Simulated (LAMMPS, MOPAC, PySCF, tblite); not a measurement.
# Ladder of methods for the lattice constant a of rock-salt NaF

Reference value: 4.582 Å (measured, static lattice: zero-point anharmonic expansion removed; as tabulated in Mejia-Rodriguez and Trickey (2018), arXiv:1807.09216).

Problem. Put these levels in order of the lattice constant a that they give for rock-salt NaF, smallest first: GFN1-xTB (tblite), PBE (PySCF), PM7 semi-empirical Hartree-Fock (MOPAC) (MOPAC), ionic model catlow1977 (shell model, LAMMPS).

Solution. ionic model catlow1977 (4.567 Å), PM7 semi-empirical Hartree-Fock (MOPAC) (4.630 Å), GFN1-xTB (4.686 Å), PBE (4.721 Å)

Errors against the reference: ionic model catlow1977 -0.33 %, GFN1-xTB +2.27 %, PM7 semi-empirical Hartree-Fock (MOPAC) +1.05 %, PBE +3.03 %.

A ± on a computed value is a rough bar: the spread of its extrapolation, a floor set from checks against published values, or a statistical error. PM7 semi-empirical Hartree-Fock (MOPAC), GFN1-xTB: the method was fitted mainly to molecules. PM7 semi-empirical Hartree-Fock (MOPAC), GFN1-xTB: the run uses a supercell at the zone centre in place of a k mesh.

Empirical potentials (ionic model catlow1977) are fitted to chosen data, which need not cover the solid at hand: agreement can be built in, and what lay outside the fit can be far off.

Differences are worked out from the printed values.
